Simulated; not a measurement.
# BPN (doublet): a spread of methods, bases and active spaces at distance B1–N2 = 1.357 Å

What do other methods, bases and active spaces give for BPN (doublet) at this geometry, and how long do they take?

The runs use an electronic-structure code, Gaussian basis; the settings change from run to run.

### 1 The geometry

The geometry derives from a PBE0/def2-TZVP stationary point (not a proven minimum). One bond is set to the value named and the two fragments are kept rigid.

3 atoms, charge 0, spin multiplicity 2.

Atoms are counted from 1 here; the program's logs count them from 0.

Bond lengths: B1–N2 1.357 Å, N2–P3 1.543 Å. Angles: B1–N2–P3 165.4°.

### 2 CISD/STO-3G

in.yaml

```yaml
crystal:
  periodic: [false, false, false]
  atoms:
    - {symbol: B, position_ang: [0.000000, -0.093128, 1.404990]}
    - {symbol: N, position_ang: [0.000000, 0.121215, 0.065401]}
    - {symbol: P, position_ang: [0.000000, -0.028087, -1.470391]}
basis:
  gaussian: {orbitals: STO-3G}
magnetization: {spin_polarized: false, initial_magnetization: 1}
correlation: {active_space: {ras: {orbitals: [6, 1, 5], electrons: 13, max_holes: 2, max_particles: 2}, fixed_orbitals: true}}
output: {forces: true}
```

Started as:

```
dft run in.yaml --threads 1 --pin off --events-out ev --progress --plain --max-ram 2393MiB
```

Output:

```text
Functional definition: HF
  name "HF"
  cite "Fock, Z. Phys. 61, 126 (1930) doi:10.1007/BF01340294"
  parent pbe
  exchange = exact_x
  correlation = 0
225 factors; integrals over basis functions are off by at most 5.9e-5 eV
mean field evaluation 1: about -11287.9007 eV, gradient 1.6e1 eV
mean field evaluation 2: about -11287.9387 eV, gradient 1.6e1 eV
mean field evaluation 4: about -11289.1618 eV, gradient 1.9e0 eV
mean field evaluation 8: about -11289.2115 eV, gradient 4.2e-2 eV
mean field evaluation 16: about -11289.2110 eV, gradient 2.5e-1 eV
mean field evaluation 32: about -11289.2138 eV, gradient 5.0e-3 eV
mean field evaluation 64: about -11288.7255 eV, gradient 6.4e0 eV
mean field evaluation 96: about -11289.2136 eV, gradient 8.8e-3 eV
mean field evaluation 128: about -11289.1854 eV, gradient 1.5e0 eV
mean field -11289.21358694 eV, -414.8709472162 hartree, gradient 1.8e-6 eV, S^2 0.750000; 11 other end points of the search recorded, 0 dependent functions left out
reference -11289.21358694 eV, -414.8709472162 hartree; 14, 13 occupied and 5, 6 virtual orbitals, 225 factors
state -11293.27868868 eV, -415.0203369499 hartree
the calculation of the forces begins
Total energy: -11293.27868868 eV, -415.0203369499 hartree
Atom 0 at     0.000000    -0.093128     1.404990 Å, force    -0.000000    -0.173042     1.911799 eV/Å
Atom 1 at     0.000000     0.121215     0.065401 Å, force     0.000000     0.193741    -0.507055 eV/Å
Atom 2 at     0.000000    -0.028087    -1.470391 Å, force    -0.000000    -0.020699    -1.404744 eV/Å
Dipole moment:     0.000000     0.013236    -0.778513 e Å
```

Wall time 1.5 s (1 thread of Arm Neoverse N1, shared host).

From the report: 1,253 determinants.

### 3 CCSD(T) on UHF/6-31G*

in.yaml

```yaml
crystal:
  periodic: [false, false, false]
  atoms:
    - {symbol: B, position_ang: [0.000000, -0.093128, 1.404990]}
    - {symbol: N, position_ang: [0.000000, 0.121215, 0.065401]}
    - {symbol: P, position_ang: [0.000000, -0.028087, -1.470391]}
basis:
  gaussian: {orbitals: "6-31G*"}
magnetization: {spin_polarized: true, initial_magnetization: 1}
correlation: {method: ccsd_t, electrons: valence}
```

The command is unchanged.

Output, cut to the lines that bear on the results:

```text
Functional definition: HF
  name "HF"
  cite "Fock, Z. Phys. 61, 126 (1930) doi:10.1007/BF01340294"
  parent pbe
[...]
446 factors; integrals over basis functions are off by at most 1.1e-3 eV
[...]
mean field -11422.19100829 eV, -419.7577773155 hartree, gradient 7.9e-6 eV, S^2 1.464985; 26 other end points of the search recorded, 0 dependent functions left out
determinant -11422.19100829 eV, -419.7577773155 hartree, with singles and doubles -11431.04053412 eV, -420.0829913913 hartree
determinant -11422.07081803 eV, -419.7533604051 hartree, with singles and doubles -11431.07110363 eV, -420.0841148001 hartree
determinant -11422.04390660 eV, -419.7523714282 hartree, with singles and doubles -11431.14940737 eV, -420.0869924094 hartree
determinant -11421.95388046 eV, -419.7490630286 hartree, with singles and doubles -11430.40045029 eV, -420.0594687444 hartree
[...]
determinant -11422.19100829 eV, -419.7577773155 hartree, with singles and doubles -11431.12032186 eV, -420.0859235366 hartree
determinant -11422.07081803 eV, -419.7533604051 hartree, with singles and doubles -11431.14609286 eV, -420.0868706036 hartree
determinant -11422.04390660 eV, -419.7523714282 hartree, with singles and doubles -11431.15291837 eV, -420.0871214364 hartree
determinant -11421.70605380 eV, -419.7399555667 hartree, with singles and doubles -11430.99799719 eV, -420.0814281881 hartree
7 core orbitals not correlated: weight in the atoms' cores, before any rotation towards them, 1.000 or more for the frozen orbitals, at most 0.000 for the correlated occupied ones
reference -11422.07081804 eV, -419.7533604051 hartree; 7, 6 occupied and 35, 36 virtual orbitals, 446 factors
second order -8.13654413 eV of doubles, -0.00000000 eV of singles
cycle   1  -9.07527021 eV  change    4.6e-6 eV  update   1.1e-5
perturbative correction -0.42507967 eV, -0.0156213898 hartree
Total energy: -11431.57116792 eV, -420.1024918236 hartree
```

Wall time 47 s (1 thread of Arm Neoverse N1, shared host).

From the report: ⟨S²⟩ of the determinant 1.108 (pure doublet: 0.75); correlation -9.5003 eV; T1 0.076; largest double amplitude 0.10.

### 4 CCSD/cc-pVDZ

in.yaml: that of step 3 with these lines changed.

```diff
@@ -7,4 +7,5 @@
 basis:
-  gaussian: {orbitals: "6-31G*"}
+  gaussian: {orbitals: cc-pVDZ}
 magnetization: {spin_polarized: true, initial_magnetization: 1}
-correlation: {method: ccsd_t, electrons: valence}
+hamiltonian: {xc: {name: PBE}}
+correlation: {method: ccsd, electrons: outside_noble_gas}
```

Same command.

Output, cut to the lines that bear on the results:

```text
Functional definition: PBE
  name "PBE"
  cite "Perdew, Burke & Ernzerhof, Phys. Rev. Lett. 77, 3865 (1996) doi:10.1103/PhysRevLett.77.3865"
  parent pbe
[...]
461 factors; integrals over basis functions are off by at most 1.0e-3 eV
[...]
mean field -11444.57704660 eV, -420.5804490494 hartree, gradient 7.4e-7 eV, S^2 1.195725; 9 other end points of the search recorded, 0 dependent functions left out
7 core orbitals not correlated: weight in the atoms' cores, before any rotation towards them, 1.000 or more for the frozen orbitals, at most 0.000 for the correlated occupied ones
reference -11421.73739361 eV, -419.7411072836 hartree; 7, 6 occupied and 32, 33 virtual orbitals, 461 factors
second order -9.31229900 eV of doubles, -0.51437806 eV of singles
cycle   1  -9.27793197 eV  change    4.8e-1 eV  update   1.2e-1
[...]
cycle  22  -9.99887433 eV  change    1.7e-6 eV  update   2.7e-6
WARN: the results are in doubt because among natural orbitals full CI differs from the method by -0.117 eV
Total energy: -11431.73626795 eV, -420.1085591378 hartree
In doubt: among natural orbitals full CI differs from the method by -0.117 eV
```

Run time: 20 s. Hardware: 1 thread of Arm Neoverse N1, shared host.

From the report: ⟨S²⟩ of the determinant 1.196 (pure doublet: 0.75); correlation -9.9989 eV; T1 0.096; largest double amplitude 0.09. The orbitals are Kohn-Sham ones, so correlation energy and T1 don't compare with those on Hartree-Fock orbitals. The program marks this result as in doubt; its last lines say why.

### 5 HF/cc-pVDZ

in.yaml: that of step 4 with these lines changed.

```diff
@@ -9,3 +9,3 @@
 magnetization: {spin_polarized: true, initial_magnetization: 1}
-hamiltonian: {xc: {name: PBE}}
-correlation: {method: ccsd, electrons: outside_noble_gas}
+hamiltonian: {xc: hf}
+output: {forces: true, orbitals: {seedname: orbitals}}
```

The command is unchanged.

Output, cut to the lines that bear on the results:

```text
Functional definition: HF
  name "HF"
  cite "Fock, Z. Phys. 61, 126 (1930) doi:10.1007/BF01340294"
  parent pbe
[...]
461 factors; integrals over basis functions are off by at most 1.0e-3 eV
[...]
mean field -11422.84119903 eV, -419.7816713846 hartree, gradient 6.8e-6 eV, S^2 1.380500; 8 other end points of the search recorded, 0 dependent functions left out
[...]
reference -11422.84119903 eV, -419.7816713846 hartree; 14, 13 occupied and 32, 33 virtual orbitals, 461 factors
Total energy: -11422.84119903 eV, -419.7816713846 hartree
Atom 0 at     0.000000    -0.093128     1.404990 Å, force     0.000000    -0.053895     0.654733 eV/Å
Atom 1 at     0.000000     0.121215     0.065401 Å, force    -0.000000     0.110601     0.384965 eV/Å
Atom 2 at     0.000000    -0.028087    -1.470391 Å, force    -0.000000    -0.056706    -1.039698 eV/Å
Dipole moment:    -0.000000     0.080932    -0.665914 e Å
```

Run time: 5.5 s. Hardware: 1 thread of Arm Neoverse N1, shared host.

From the report: ⟨S²⟩ of the determinant 1.381 (pure doublet: 0.75). The determinant is far from a pure spin state, so its energy mixes those of several spin states (harmless only where they are near-degenerate, as at dissociation).

### 6 CCSD(T) on UHF/6-31G*

in.yaml: that of step 5 with these lines changed.

```diff
@@ -7,5 +7,4 @@
 basis:
-  gaussian: {orbitals: cc-pVDZ}
+  gaussian: {orbitals: "6-31G*"}
 magnetization: {spin_polarized: true, initial_magnetization: 1}
-hamiltonian: {xc: hf}
-output: {forces: true, orbitals: {seedname: orbitals}}
+correlation: {method: ccsd_t, electrons: all, diis_vectors: 12}
```

Same command.

Output, cut to the lines that bear on the results:

```text
Functional definition: HF
  name "HF"
  cite "Fock, Z. Phys. 61, 126 (1930) doi:10.1007/BF01340294"
  parent pbe
[...]
446 factors; integrals over basis functions are off by at most 1.1e-3 eV
[...]
mean field -11422.19100829 eV, -419.7577773155 hartree, gradient 7.9e-6 eV, S^2 1.464985; 26 other end points of the search recorded, 0 dependent functions left out
determinant -11422.19100829 eV, -419.7577773155 hartree, with singles and doubles -11431.55765235 eV, -420.1019951359 hartree
determinant -11422.07081803 eV, -419.7533604051 hartree, with singles and doubles -11431.58761667 eV, -420.1030963044 hartree
determinant -11422.04390660 eV, -419.7523714282 hartree, with singles and doubles -11431.66511197 eV, -420.1059442040 hartree
determinant -11421.95388046 eV, -419.7490630286 hartree, with singles and doubles -11430.92278846 eV, -420.0786643183 hartree
[...]
determinant -11419.13773610 eV, -419.6455716320 hartree, with singles and doubles -11427.53300931 eV, -419.9540922322 hartree
determinant -11422.19100829 eV, -419.7577773155 hartree, with singles and doubles -11431.63680291 eV, -420.1049038652 hartree
determinant -11422.07081803 eV, -419.7533604051 hartree, with singles and doubles -11431.66198710 eV, -420.1058293673 hartree
determinant -11422.04390660 eV, -419.7523714282 hartree, with singles and doubles -11431.66883136 eV, -420.1060808892 hartree
determinant -11421.70605380 eV, -419.7399555667 hartree, with singles and doubles -11431.51755888 eV, -420.1005217279 hartree
reference -11422.07081804 eV, -419.7533604051 hartree; 14, 13 occupied and 35, 36 virtual orbitals, 446 factors
second order -8.68013779 eV of doubles, -0.00000000 eV of singles
cycle   1  -9.59116398 eV  change    5.1e-6 eV  update   1.1e-5
perturbative correction -0.43718958 eV, -0.0160664207 hartree
Total energy: -11432.09917159 eV, -420.1218956008 hartree
```

Wall time 1.9 min (1 thread of Arm Neoverse N1, shared host).

From the report: ⟨S²⟩ of the determinant 1.108 (pure doublet: 0.75); correlation -10.0284 eV; T1 0.052; largest double amplitude 0.10.

### 7 The runs in one table

Where basis and cores are those of an earlier UCCSDT(Q)/cc-pVDZ run (-11432.4280 eV), and the state is the same kind, the miss against it is given. † marks a result that the program doubts.

```
                           level         correlated  functions  energy (eV)  from UCCSDT(Q) (meV)     time
                     CISD/STO-3G            valence         19  -11293.2787                          1.5 s
           CCSD(T) on UHF/6-31G*            valence         49  -11431.5712                           47 s
CCSD/cc-pVDZ (on PBE orbitals) †  outside noble gas         46  -11431.7363                 691.7     20 s
                      HF/cc-pVDZ                            46  -11422.8412                9586.8    5.5 s
           CCSD(T) on UHF/6-31G*                all         49  -11432.0992                        1.9 min
```

### 8 Summary of results

```
quantity                           value
    runs                               5
quickest              CISD/STO-3G, 1.5 s
 slowest  CCSD(T) on UHF/6-31G*, 1.9 min
```

**Reading.** Total energies in different bases, with other cores or another treatment of relativity can't be set against each other. CCSD(T) on UHF/6-31G* took 78 times as long as CISD/STO-3G; the jobs differ in more than the method. Hartree-Fock, CASSCF and CASCI lack dynamic correlation by design, so their misses are mostly that. Cores frozen from Kohn-Sham orbitals shift the total energy.
